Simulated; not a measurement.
According to PBE (plane waves, PAW), Ba in the bcc (W type) structure (Im-3m) relaxes to a = 5.020 Å.

Electronic character: metallic (no gap).

Measured, for comparison: a (Å) 4.995 [static lattice; 0 K; as given in Gábor I. Csonka, John P. Perdew, Adrienn Ruzsinszky et al., Physical Review B (2009), arXiv:0903.4037] against 5.020. The calculation is for a static lattice.

The PBE relaxation kept the symmetry of its start. Scalar-relativistic: spin–orbit coupling is off unless named, which matters more the heavier the elements.

Potentials: the later of the program's two PAW sets.
